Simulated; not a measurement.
**CH₂+ (doublet): one geometry, many settings at angle H2–C1–H3 = 67.1°**

Aim: run CH₂+ (doublet) at one geometry under a spread of methods and options, and see what each costs and gives.

Method: the settings change from run to run; program: unnamed code, Gaussian basis.

8 further runs of the same task are left out: 5 that didn't finish, 3 set aside as unsound or not needed.

### 1 The geometry

The geometry derives from a PBE0/def2-TZVP stationary point (not a proven minimum). One angle is set to the value named; bond lengths are kept.

3 atoms, charge 1, spin multiplicity 2.

Atoms are counted from 1 here; the program's logs count them from 0.

Bond lengths: C1–H2 1.094 Å, C1–H3 1.094 Å. Angles: H2–C1–H3 67.1°.

### 2 BCCD on UHF/cc-pVTZ

in.yaml

```yaml
crystal:
  periodic: [false, false, false]
  atoms:
    - {symbol: C, position_ang: [-0.130979, 0.000000, 0.000000]}
    - {symbol: H, position_ang: [0.780379, 0.000000, -0.604359]}
    - {symbol: H, position_ang: [0.780379, 0.000000, 0.604359]}
basis:
  gaussian: {orbitals: cc-pVTZ, fitting: {mean_field: def2-universal-jkfit}}
total_charge: 1
magnetization: {spin_polarized: true, initial_magnetization: 1}
correlation: {method: bccd, electrons: outside_noble_gas}
scf: {lower_state_search: off}
```

Launch:

```console
$ dft run in.yaml --threads 1 --pin off --events-out ev --progress --plain --max-ram 2393MiB
```

The log of the run (excerpt; [...] marks lines left out):

```text
Functional definition: HF
  name "HF"
  cite "Fock, Z. Phys. 61, 126 (1930) doi:10.1007/BF01340294"
  parent pbe
[...]
111 factors; integrals over basis functions are off by at most 9.5e-1 eV
[...]
mean field -1046.77330575 eV, -38.4682094579 hartree, gradient 1.2e-6 eV, S^2 0.759611; 0 other end points of the search recorded, 0 dependent functions left out
1 core orbitals not correlated: weight in the atoms' cores, before any rotation towards them, 1.000 or more for the frozen orbitals, at most 0.000 for the correlated occupied ones
reference -1046.77330575 eV, -38.4682094579 hartree; 3, 2 occupied and 54, 55 virtual orbitals, 111 factors
second order -2.70900687 eV of doubles, -0.00000000 eV of singles
cycle   1  -3.11592615 eV  change   -4.1e-1 eV  update   4.2e-2
[...]
cycle  10  -3.28473394 eV  change   -3.2e-6 eV  update   2.8e-6
Total energy: -1050.05803969 eV, -38.5889212037 hartree
Checks for a lower state left out: stability, starts, cluster_reference, orbital_swaps, neighbouring_geometries, increment
```

Wall time 0.57 s (1 thread of Arm Neoverse V2, shared host).

From the report: ⟨S²⟩ of the determinant 0.760 (pure doublet: 0.75); correlation -3.2847 eV; largest double amplitude 0.05.

### 3 BCCD on ROHF/6-31G

in.yaml

```yaml
crystal:
  periodic: [false, false, false]
  atoms:
    - {symbol: C, position_ang: [-0.130979, 0.000000, 0.000000]}
    - {symbol: H, position_ang: [0.780379, 0.000000, -0.604359]}
    - {symbol: H, position_ang: [0.780379, 0.000000, 0.604359]}
basis:
  gaussian: {orbitals: 6-31G}
total_charge: 1
magnetization: {spin_polarized: false, initial_magnetization: 1}
correlation: {method: bccd, electrons: all}
```

Launched as before.

The log of the run (excerpt; [...] marks lines left out):

```text
Functional definition: HF
  name "HF"
  cite "Fock, Z. Phys. 61, 126 (1930) doi:10.1007/BF01340294"
  parent pbe
[...]
191 factors; integrals over basis functions are off by at most 4.7e-4 eV
[...]
mean field -1045.75127214 eV, -38.4306504155 hartree, gradient 9.6e-7 eV, S^2 0.750000; 1 other end points of the search recorded, 0 dependent functions left out
determinant -1045.75127214 eV, -38.4306504155 hartree, with singles and doubles -1047.63490584 eV, -38.4998726772 hartree
determinant -1043.69451912 eV, -38.3550661361 hartree, with singles and doubles -1045.84733070 eV, -38.4341805024 hartree
reference -1045.75127214 eV, -38.4306504155 hartree; 4, 3 occupied and 9, 10 virtual orbitals, 191 factors
second order -1.37726172 eV of doubles, -0.02095950 eV of singles
cycle   1  -1.88480872 eV  change   -1.2e-3 eV  update   2.0e-3
[...]
cycle   7  -1.88395508 eV  change    1.3e-6 eV  update   1.2e-6
Total energy: -1047.63522722 eV, -38.4998844876 hartree
```

Wall time 0.27 s (1 thread of Arm Neoverse V2, shared host).

From the report: correlation -1.8840 eV; largest double amplitude 0.07.

### 4 CCSD(T)/aug-cc-pVDZ

Changes to in.yaml since step 3:

```diff
@@ -7,5 +7,7 @@
 basis:
-  gaussian: {orbitals: 6-31G}
+  gaussian: {orbitals: aug-cc-pVDZ}
 total_charge: 1
 magnetization: {spin_polarized: false, initial_magnetization: 1}
-correlation: {method: bccd, electrons: all}
+hamiltonian: {xc: {name: PBE}}
+correlation: {method: ccsd_t, electrons: valence}
+scf: {lower_state_search: off}
```

Launched as before.

The log of the run (excerpt; [...] marks lines left out):

```text
Functional definition: PBE
  name "PBE"
  cite "Perdew, Burke & Ernzerhof, Phys. Rev. Lett. 77, 3865 (1996) doi:10.1103/PhysRevLett.77.3865"
  parent pbe
[...]
407 factors; integrals over basis functions are off by at most 1.0e-3 eV
[...]
mean field -1050.41690087 eV, -38.6021091090 hartree, gradient 6.6e-7 eV, S^2 0.750000; 0 other end points of the search recorded, 0 dependent functions left out
1 core orbitals not correlated: weight in the atoms' cores, before any rotation towards them, 1.000 or more for the frozen orbitals, at most 0.000 for the correlated occupied ones
reference -1046.31704143 eV, -38.4514420534 hartree; 3, 2 occupied and 37, 38 virtual orbitals, 407 factors
second order -2.29965971 eV of doubles, -0.11943163 eV of singles
cycle   1  -2.82158378 eV  change   -4.0e-1 eV  update   4.1e-2
[...]
cycle  10  -2.97862419 eV  change   -3.8e-7 eV  update   2.8e-6
perturbative correction -0.05321884 eV, -0.0019557562 hartree
Total energy: -1049.34888446 eV, -38.5628602297 hartree
Checks for a lower state left out: stability, starts, cluster_reference, orbital_swaps, neighbouring_geometries, increment
```

Run time: 0.63 s. Hardware: 1 thread of Arm Neoverse V2, shared host.

From the report: correlation -3.0318 eV; T1 0.018; largest double amplitude 0.05. The orbitals are Kohn-Sham ones, so correlation energy and T1 don't compare with those on Hartree-Fock orbitals.

### 5 CASCI(3,4)/cc-pVDZ

Changes to in.yaml since step 4:

```diff
@@ -7,7 +7,7 @@
 basis:
-  gaussian: {orbitals: aug-cc-pVDZ}
+  gaussian: {orbitals: cc-pVDZ}
 total_charge: 1
 magnetization: {spin_polarized: false, initial_magnetization: 1}
-hamiltonian: {xc: {name: PBE}}
-correlation: {method: ccsd_t, electrons: valence}
+correlation: {active_space: {window: {electrons: 3, orbitals: 4}, fixed_orbitals: true}}
 scf: {lower_state_search: off}
+output: {forces: true}
```

Launched as before.

The log of the run (excerpt; [...] marks lines left out):

```text
Functional definition: HF
  name "HF"
  cite "Fock, Z. Phys. 61, 126 (1930) doi:10.1007/BF01340294"
  parent pbe
[...]
219 factors; integrals over basis functions are off by at most 1.3e-3 eV
[...]
mean field -1046.41391021 eV, -38.4550019154 hartree, gradient 1.1e-6 eV, S^2 0.750000; 0 other end points of the search recorded, 0 dependent functions left out
reference -1046.41391021 eV, -38.4550019154 hartree; 4, 3 occupied and 20, 21 virtual orbitals, 219 factors
state -1046.45890363 eV, -38.4566553931 hartree
[...]
Total energy: -1046.45890363 eV, -38.4566553931 hartree
Atom 0 at    -0.130979     0.000000     0.000000 Å, force     3.938386    -0.000000    -0.000000 eV/Å
Atom 1 at     0.780379     0.000000    -0.604359 Å, force    -1.969193    -0.000000    -5.206636 eV/Å
Atom 2 at     0.780379     0.000000     0.604359 Å, force    -1.969193     0.000000     5.206636 eV/Å
Dipole moment:     0.193059    -0.000000    -0.000000 e Å
Checks for a lower state left out: starts, cluster_reference, orbital_swaps, neighbouring_geometries, increment
```

Wall time 0.09 s (1 thread of Arm Neoverse V2, shared host).

From the report: 6 determinants; active occupations 1.99, 1.00, 0.01, 0.00.

### 6 MRCISD+Q(relaxed)(3,7)/6-31G*

in.yaml

```yaml
crystal:
  periodic: [false, false, false]
  atoms:
    - {symbol: C, position_ang: [-0.130979, 0.000000, 0.000000]}
    - {symbol: H, position_ang: [0.780379, 0.000000, -0.604359]}
    - {symbol: H, position_ang: [0.780379, 0.000000, 0.604359]}
basis:
  gaussian: {orbitals: "6-31G*"}
total_charge: 1
magnetization: {spin_polarized: false, initial_magnetization: 1}
hamiltonian: {pseudopotentials: {relativity: scalar}}
correlation: {method: fic_mrcisd_q_relaxed, electrons: valence, active_space: {window: {electrons: 3, orbitals: 7}}}
```

Launched as before.

The log of the run (excerpt; [...] marks lines left out):

```text
Functional definition: HF
  name "HF"
  cite "Fock, Z. Phys. 61, 126 (1930) doi:10.1007/BF01340294"
  parent pbe
[...]
206 factors; integrals over basis functions are off by at most 7.2e-4 eV
[...]
mean field -1046.58140161 eV, -38.4611571107 hartree, gradient 1.6e-6 eV, S^2 0.750000; 0 other end points of the search recorded, 0 dependent functions left out
reference -1046.58140161 eV, -38.4611571107 hartree; 4, 3 occupied and 15, 16 virtual orbitals, 206 factors
state -1047.63065732 eV, -38.4997165469 hartree
contracted CI cycle   1: correlation -0.00000000 eV, -0.0000000000 hartree, residual 1.06e1 eV
contracted CI cycle   2: correlation -1.38787777 eV, -0.0510035671 hartree, residual 2.98e0 eV
contracted CI cycle   3: correlation -1.51294211 eV, -0.0555995971 hartree, residual 1.25e0 eV
contracted CI cycle   4: correlation -1.53592515 eV, -0.0564442083 hartree, residual 6.61e-1 eV
[...]
contracted CI cycle   9: correlation -1.54734819 eV, -0.0568639972 hartree, residual 7.04e-2 eV
contracted CI cycle  10: correlation -1.54746818 eV, -0.0568684069 hartree, residual 4.75e-2 eV
contracted CI cycle  11: correlation -1.54751486 eV, -0.0568701222 hartree, residual 2.93e-2 eV
contracted CI cycle  12: correlation -1.54753214 eV, -0.0568707572 hartree, residual 1.75e-2 eV
contracted CI cycle  13: correlation -1.54753775 eV, -0.0568709632 hartree, residual 9.27e-3 eV
contracted CI cycle  14: correlation -1.54753934 eV, -0.0568710219 hartree, residual 5.12e-3 eV
contracted CI cycle  15: correlation -1.54753980 eV, -0.0568710385 hartree, residual 2.80e-3 eV
contracted CI cycle  16: correlation -1.54753992 eV, -0.0568710432 hartree, residual 1.58e-3 eV
contracted CI cycle  17: correlation -1.54753996 eV, -0.0568710446 hartree, residual 7.55e-4 eV
state -1047.63065732 eV, -38.4997165469 hartree; corrected -1049.22242269 eV, -38.5582128454 hartree
Total energy: -1049.22242269 eV, -38.5582128454 hartree
Relativity: scalar
```

Wall time 0.99 s (1 thread of Arm Neoverse V2, shared host).

From the report: 96 determinants; active occupations 1.96, 1.00, 0.02, 0.01, 0.00, 0.00, 0.00.

### 7 CASSCF(1,9)/def2-SVPD

in.yaml

```yaml
crystal:
  periodic: [false, false, false]
  atoms:
    - {symbol: C, position_ang: [-0.130979, 0.000000, 0.000000]}
    - {symbol: H, position_ang: [0.780379, 0.000000, -0.604359]}
    - {symbol: H, position_ang: [0.780379, 0.000000, 0.604359]}
basis:
  gaussian: {orbitals: def2-SVPD}
total_charge: 1
magnetization: {spin_polarized: false, initial_magnetization: 1}
correlation: {active_space: {window: {electrons: 1, orbitals: 9}}}
scf: {lower_state_search: full}
output: {forces: true}
```

Launched as before.

The log of the run (excerpt; [...] marks lines left out):

```text
Functional definition: HF
  name "HF"
  cite "Fock, Z. Phys. 61, 126 (1930) doi:10.1007/BF01340294"
  parent pbe
[...]
363 factors; integrals over basis functions are off by at most 1.1e-3 eV
[...]
mean field -1045.52545936 eV, -38.4223519487 hartree, gradient 2.3e-6 eV, S^2 0.750000; 4 other end points of the search recorded, 0 dependent functions left out
reference -1045.52545936 eV, -38.4223519487 hartree; 4, 3 occupied and 32, 33 virtual orbitals, 363 factors
state -1045.52545936 eV, -38.4223519487 hartree
[...]
Total energy: -1045.52545936 eV, -38.4223519487 hartree
Atom 0 at    -0.130979     0.000000     0.000000 Å, force     4.067109     0.000000    -0.000000 eV/Å
Atom 1 at     0.780379     0.000000    -0.604359 Å, force    -2.033555    -0.000000    -5.090076 eV/Å
Atom 2 at     0.780379     0.000000     0.604359 Å, force    -2.033555    -0.000000     5.090076 eV/Å
Dipole moment:     0.181116     0.000000    -0.000000 e Å
```

Run time: 0.33 s. Hardware: 1 thread of Arm Neoverse V2, shared host.

From the report: 9 determinants; active occupations 1.00, 0.00, 0.00, 0.00, 0.00, 0.00, 0.00, 0.00, 0.00. 

### 8 BCCD on UHF/def2-SVPD

in.yaml

```yaml
crystal:
  periodic: [false, false, false]
  atoms:
    - {symbol: C, position_ang: [-0.130979, 0.000000, 0.000000]}
    - {symbol: H, position_ang: [0.780379, 0.000000, -0.604359]}
    - {symbol: H, position_ang: [0.780379, 0.000000, 0.604359]}
basis:
  gaussian: {orbitals: def2-SVPD, fitting: {mean_field: def2-universal-jkfit}}
total_charge: 1
magnetization: {spin_polarized: true, initial_magnetization: 1}
correlation: {method: bccd, electrons: outside_noble_gas, diis_vectors: 1}
scf: {omitted_lower_state_checks: [cluster_reference]}
```

Launched as before.

The log of the run (excerpt; [...] marks lines left out):

```text
Functional definition: HF
  name "HF"
  cite "Fock, Z. Phys. 61, 126 (1930) doi:10.1007/BF01340294"
  parent pbe
[...]
111 factors; integrals over basis functions are off by at most 2.6e-1 eV
[...]
mean field -1045.59673268 eV, -38.4249711951 hartree, gradient 1.3e-6 eV, S^2 0.759775; 2 other end points of the search recorded, 0 dependent functions left out
1 core orbitals not correlated: weight in the atoms' cores, before any rotation towards them, 1.000 or more for the frozen orbitals, at most 0.000 for the correlated occupied ones
reference -1045.59673268 eV, -38.4249711951 hartree; 3, 2 occupied and 32, 33 virtual orbitals, 111 factors
second order -2.24559838 eV of doubles, -0.00000000 eV of singles
cycle   1  -2.66053966 eV  change   -4.1e-1 eV  update   4.2e-2
[...]
cycle  13  -2.83340843 eV  change   -5.9e-7 eV  update   4.9e-6
Total energy: -1048.43014111 eV, -38.5290970343 hartree
Checks for a lower state left out: cluster_reference
```

Wall time 0.3 s (1 thread of Arm Neoverse V2, shared host).

From the report: ⟨S²⟩ of the determinant 0.760 (pure doublet: 0.75); correlation -2.8334 eV; largest double amplitude 0.05.

### 9 MP2 on ROHF/aug-cc-pVDZ

in.yaml

```yaml
crystal:
  periodic: [false, false, false]
  atoms:
    - {symbol: C, position_ang: [-0.130979, 0.000000, 0.000000]}
    - {symbol: H, position_ang: [0.780379, 0.000000, -0.604359]}
    - {symbol: H, position_ang: [0.780379, 0.000000, 0.604359]}
basis:
  gaussian: {orbitals: aug-cc-pVDZ}
total_charge: 1
magnetization: {spin_polarized: false, initial_magnetization: 1}
correlation: {method: mp2, electrons: outside_noble_gas}
output: {forces: true}
```

Launched as before.

The log of the run (excerpt; [...] marks lines left out):

```text
Functional definition: HF
  name "HF"
  cite "Fock, Z. Phys. 61, 126 (1930) doi:10.1007/BF01340294"
  parent pbe
[...]
407 factors; integrals over basis functions are off by at most 1.0e-3 eV
[...]
mean field -1046.44668130 eV, -38.4562062309 hartree, gradient 1.2e-6 eV, S^2 0.750000; 3 other end points of the search recorded, 0 dependent functions left out
[...]
1 core orbitals not correlated: weight in the atoms' cores, before any rotation towards them, 1.000 or more for the frozen orbitals, at most 0.000 for the correlated occupied ones
reference -1046.44668130 eV, -38.4562062309 hartree; 3, 2 occupied and 37, 38 virtual orbitals, 407 factors
second order -2.23695259 eV of doubles, -0.03955439 eV of singles
[...]
Total energy: -1048.72318828 eV, -38.5398663192 hartree
Atom 0 at    -0.130979     0.000000     0.000000 Å, force     2.813952    -0.000000    -0.000000 eV/Å
Atom 1 at     0.780379     0.000000    -0.604359 Å, force    -1.406976     0.000000    -5.302012 eV/Å
Atom 2 at     0.780379     0.000000     0.604359 Å, force    -1.406976    -0.000000     5.302012 eV/Å
Dipole moment:     0.176456    -0.000000    -0.000000 e Å
```

Wall time 0.33 s (1 thread of Arm Neoverse V2, shared host).

### 10 CCSD(T) on ROHF/cc-pVDZ

Changes to in.yaml since step 9:

```diff
@@ -7,6 +7,5 @@
 basis:
-  gaussian: {orbitals: aug-cc-pVDZ}
+  gaussian: {orbitals: cc-pVDZ, point_charges: [{charge: -1.00, position_ang: [4.939, -0.038, 0.514]}]}
 total_charge: 1
 magnetization: {spin_polarized: false, initial_magnetization: 1}
-correlation: {method: mp2, electrons: outside_noble_gas}
-output: {forces: true}
+correlation: {method: ccsd_t, electrons: valence}
```

The command is unchanged.

The log of the run (excerpt; [...] marks lines left out):

```text
Functional definition: HF
  name "HF"
  cite "Fock, Z. Phys. 61, 126 (1930) doi:10.1007/BF01340294"
  parent pbe
[...]
219 factors; integrals over basis functions are off by at most 1.2e-3 eV
[...]
mean field -1049.54825753 eV, -38.5701870549 hartree, gradient 1.0e-6 eV, S^2 0.750000; 4 other end points of the search recorded, 0 dependent functions left out
[...]
determinant -1049.54825753 eV, -38.5701870549 hartree, with singles and doubles -1052.36661082 eV, -38.6737596278 hartree
determinant -1048.28015111 eV, -38.5235850036 hartree, with singles and doubles -1051.41080633 eV, -38.6386344607 hartree
1 core orbitals not correlated: weight in the atoms' cores, before any rotation towards them, 1.000 or more for the frozen orbitals, at most 0.000 for the correlated occupied ones
reference -1049.54825753 eV, -38.5701870549 hartree; 3, 2 occupied and 20, 21 virtual orbitals, 219 factors
second order -2.18068856 eV of doubles, -0.03928657 eV of singles
cycle   1  -2.80244263 eV  change   -1.3e-1 eV  update   1.3e-2
[...]
cycle  11  -2.81196670 eV  change   -2.8e-6 eV  update   4.7e-6
perturbative correction -0.04669984 eV, -0.0017161874 hartree
Total energy: -1052.40692407 eV, -38.6752411124 hartree
```

It took 0.27 s on 1 thread of Arm Neoverse V2, shared host.

From the report: correlation -2.8587 eV; T1 0.016; largest double amplitude 0.05.

### 11 All runs side by side

Where basis and cores are those of an earlier FCI/aug-cc-pVDZ run (-1049.3884 eV), and the state is the same kind, the miss against it is given.

```tsv
level	correlated	functions	energy (eV)	from FCI (meV)	time
BCCD on UHF/cc-pVTZ	outside noble gas	58	-1050.0580		0.57 s
BCCD on ROHF/6-31G	all	13	-1047.6352		0.27 s
CCSD(T)/aug-cc-pVDZ (on PBE orbitals)	valence	41	-1049.3489	39.5	0.63 s
CASCI(3,4)/cc-pVDZ		24	-1046.4589		0.09 s
MRCISD+Q(relaxed)(3,7)/6-31G* (relativity set)	valence	19	-1049.2224		0.99 s
CASSCF(1,9)/def2-SVPD		36	-1045.5255		0.33 s
BCCD on UHF/def2-SVPD	outside noble gas	36	-1048.4301		0.3 s
MP2 on ROHF/aug-cc-pVDZ	outside noble gas	41	-1048.7232	665.2	0.33 s
CCSD(T) on ROHF/cc-pVDZ (beside a point charge)	valence	24	-1052.4069		0.27 s
```

### 12 What came out

| quantity | value |
| --- | --- |
| runs | 9 |
| quickest | CASCI(3,4)/cc-pVDZ, 0.09 s |
| slowest | MRCISD+Q(relaxed)(3,7)/6-31G* (relativity set), 0.99 s |

What this shows: Total energies in different bases, with other cores or another treatment of relativity can't be set against each other. MRCISD+Q(relaxed)(3,7)/6-31G* (relativity set) took 11 times as long as CASCI(3,4)/cc-pVDZ; the jobs differ in more than the method. Among the correlated runs with a miss given, it spans +40 to +665 meV. Cores frozen from Kohn-Sham orbitals shift the total energy.
